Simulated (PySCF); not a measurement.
These are PBE-D3(BJ)/def2-TZVPD // PBE0-D3(BJ)/def2-TZVPD (PySCF 2.14.0) values and carry that method's errors.

```python
import json, numpy as np
from pyscf import gto, dft
from fastk import lowrank_exchange
atoms = """
C     -0.540890    -0.000910     0.085350
C      0.763670     0.001260     0.005610
O      1.917900     0.003220    -0.064960
H     -1.075220    -0.936540     0.012600
H     -1.065460     0.932970     0.222800
"""
def scf(charge, spin, dm0=None):
    mol = gto.M(atom=atoms, basis='def2-tzvpd', ecp={}, charge=charge, spin=spin, verbose=4, max_memory=5040)
    mf = dft.KS(mol, xc='pbe').density_fit(auxbasis="def2-universal-jkfit")
    mf.disp = 'd3bj'
    mf.grids.level = 3
    mf.conv_tol = 1e-8
    mf.max_cycle = 60
    mf.kernel(dm0)
    if not mf.converged:
        mf = mf.newton().run(mf.mo_coeff, mf.mo_occ).undo_soscf()
    return mf
mf = scf(0, 0)
lowrank_exchange(mf)  # same exchange matrices as the stock routine, built faster for response steps
e, occ = np.ravel(mf.mo_energy), np.ravel(mf.mo_occ)
ev = 27.211386245988
occupied, empty = np.sort(e[occ > 0]) * ev, np.sort(e[occ == 0]) * ev
print("highest occupied levels (eV):", np.round(occupied[-6:], 3))
print("lowest empty levels (eV):", np.round(empty[:6], 3))
res = dict(converged=bool(mf.converged), energy=mf.e_tot, dispersion=float(mf.get_dispersion()) if mf.do_disp() else 0.0, nlc=bool(mf.do_nlc()), nao=mf.mol.nao, cycles=mf.cycles,
           occupied=occupied[-8:].tolist(), empty=empty[:8].tolist(), dipole=mf.dip_moment().tolist(), s2=float(mf.spin_square()[0]),
           mulliken=mf.mulliken_pop(verbose=3)[1].tolist(), meta_lowdin=mf.mulliken_meta(verbose=3)[1].tolist())
mf.grids = dft.gen_grid.Grids(mf.mol).set(level=1).build()  # coarser grid for the response steps
res["stable_to_uks"] = bool(mf.stability(internal=False, external=True, return_status=True)[3])
for singlet, n in ((True, 6), (False, 3)):
    td = mf.TDA(); td.singlet = singlet; td.nstates = n; td.conv_tol = 1e-4; td.kernel(); td.analyze(verbose=3)
    res["singlets" if singlet else "triplets"] = dict(e=(td.e * ev).tolist(), converged=np.ravel(td.converged).tolist(), f=td.oscillator_strength().tolist() if singlet else None)
json.dump(res, open("result.json", "w"))
```

Output (fastk is a local helper that only speeds up exchange builds; the second block of atomic charges is the meta-Löwdin one):

```
nuclear repulsion = 58.7881931864842
number of shells = 50
number of NR pGTOs = 181
number of NR cGTOs = 132
basis = def2-tzvpd
ecp = {}

******** <class 'pyscf.df.df_jk.DFRKS'> ********
method = DFRKS
initial guess = minao
damping factor = 0
level_shift factor = 0
DIIS = <class 'pyscf.scf.diis.CDIIS'>
diis_start_cycle = 1
diis_space = 8
diis_damp = 0
SCF conv_tol = 1e-08
SCF conv_tol_grad = None
SCF max_cycles = 60
direct_scf = False
XC library pyscf.dft.libxc version 7.1.2
    S. Lehtola, C. Steigemann, M. J. T. Oliveira, and M. A. L. Marques,  SoftwareX 7, 1–5 (2018)
XC functionals = pbe
    J. P. Perdew, K. Burke, and M. Ernzerhof,  Phys. Rev. Lett. 77, 3865 (1996)
    J. P. Perdew, K. Burke, and M. Ernzerhof,  Phys. Rev. Lett. 78, 1396 (1997)
    J. P. Perdew, K. Burke, and M. Ernzerhof,  Phys. Rev. Lett. 77, 3865 (1996)
    J. P. Perdew, K. Burke, and M. Ernzerhof,  Phys. Rev. Lett. 78, 1396 (1997)
radial grids:
    Treutler-Ahlrichs [JCP 102, 346 (1995); DOI:10.1063/1.469408] (M4) radial grids

becke partition: Becke, JCP 88, 2547 (1988); DOI:10.1063/1.454033
grids dens level: 3
symmetrized grids: False
small_rho_cutoff = 0
Initial guess from minao.
tot grids = 61936
Calc dispersion correction with DFTD3.
Parameters: xc=pbe, version=d3bj, atm=False
init E= -152.835187770258
  HOMO = -0.28271188924829  LUMO = -0.110500749475531  gap/eV = 4.68610
cycle= 1 E= -152.390690229534  delta_E= 0.444  |g|= 0.73  |ddm|= 2.17
  HOMO = -0.129002772108478  LUMO = -0.0217520262830604  gap/eV = 2.91844
cycle= 2 E= -151.872935963944  delta_E= 0.518  |g|= 1.79  |ddm|= 1.22
  HOMO = -0.186156641161617  LUMO = -0.0652717951229285  gap/eV = 3.28944
cycle= 3 E= -152.449074468375  delta_E= -0.576  |g|= 0.415  |ddm|= 0.893
  HOMO = -0.217119038648626  LUMO = -0.0695957235016422  gap/eV = 4.01431
cycle= 4 E= -152.489099912649  delta_E= -0.04  |g|= 0.116  |ddm|= 0.319
  HOMO = -0.221359580756321  LUMO = -0.0834292790373858  gap/eV = 3.75327
cycle= 5 E= -152.491957986132  delta_E= -0.00286  |g|= 0.0434  |ddm|= 0.0969
  HOMO = -0.216588594010059  LUMO = -0.0770327037081593  gap/eV = 3.79751
cycle= 6 E= -152.492461857782  delta_E= -0.000504  |g|= 0.00801  |ddm|= 0.0458
  HOMO = -0.216495090039171  LUMO = -0.0772599908809006  gap/eV = 3.78878
cycle= 7 E= -152.492480803781  delta_E= -1.89e-05  |g|= 0.000428  |ddm|= 0.00881
  HOMO = -0.216508347164297  LUMO = -0.0772632090434335  gap/eV = 3.78905
cycle= 8 E= -152.492480856418  delta_E= -5.26e-08  |g|= 0.000119  |ddm|= 0.000831
  HOMO = -0.216504754159846  LUMO = -0.0772605998070723  gap/eV = 3.78903
cycle= 9 E= -152.49248085988  delta_E= -3.46e-09  |g|= 5.52e-06  |ddm|= 0.000153
  HOMO = -0.216504433965085  LUMO = -0.0772589615413999  gap/eV = 3.78906
Extra cycle  E= -152.492480859833  delta_E= 4.63e-11  |g|= 1.47e-05  |ddm|= 1.79e-05
converged SCF energy = -152.492480859833
highest occupied levels (eV): [-13.248 -12.138 -11.954 -11.086 -10.08   -5.891]
lowest empty levels (eV): [-2.102 -0.349  0.405  0.85   1.306  1.753]
Calc dispersion correction with DFTD3.
Parameters: xc=pbe, version=d3bj, atm=False
Dipole moment(X, Y, Z, Debye): -1.37372, -0.00234,  0.08395
 ** Mulliken atomic charges  **
charge of    0C =     -0.63674
charge of    1C =      0.42683
charge of    2O =     -0.19632
charge of    3H =      0.20307
charge of    4H =      0.20316
 ** Mulliken atomic charges  **
charge of    0C =     -0.50421
charge of    1C =      0.40890
charge of    2O =     -0.24826
charge of    3H =      0.17178
charge of    4H =      0.17179
tot grids = 20488
rhf_real2complex: lowest eigs of H = [0.4590215  0.46031854 0.46097854]
<class 'pyscf.df.df_jk.DFRKS'> wavefunction is stable in the real -> complex stability analysis
rhf_external: lowest eigs of H = [0.11692949 0.16543937 0.189936  ]
<class 'pyscf.df.df_jk.DFRKS'> wavefunction is stable in the RHF/RKS -> UHF/UKS stability analysis

******** <class 'pyscf.tdscf.rks.TDA'> for <class 'pyscf.df.df_jk.DFRKS'> ********
nstates = 6 singlet
deg_eia_thresh = 1.000e-03
wfnsym = None
conv_tol = 0.0001
eigh lindep = 1e-12
eigh level_shift = 0
eigh max_cycle = 100

Excitation energies (eV)
[3.90028612 5.59145833 6.72818116 7.17052836 7.32465268 7.92474996]

** Singlet excitation energies and oscillator strengths **
Excited State   1:      3.90029 eV    317.88 nm  f=0.0000
Excited State   2:      5.59146 eV    221.74 nm  f=0.0301
Excited State   3:      6.72818 eV    184.28 nm  f=0.0105
Excited State   4:      7.17053 eV    172.91 nm  f=0.0000
Excited State   5:      7.32465 eV    169.27 nm  f=0.1014
Excited State   6:      7.92475 eV    156.45 nm  f=0.0034

******** <class 'pyscf.tdscf.rks.TDA'> for <class 'pyscf.df.df_jk.DFRKS'> ********
nstates = 3 triplet
deg_eia_thresh = 1.000e-03
wfnsym = None
conv_tol = 0.0001
eigh lindep = 1e-12
eigh level_shift = 0
eigh max_cycle = 100

Excitation energies (eV)
[3.50783304 5.37476625 5.49737988]

** Triplet excitation energies and oscillator strengths **
Excited State   1:      3.50783 eV    353.45 nm  f=0.0000
Excited State   2:      5.37477 eV    230.68 nm  f=0.0000
Excited State   3:      5.49738 eV    225.53 nm  f=0.0000
```

Cost: around 50 core-seconds (rough).
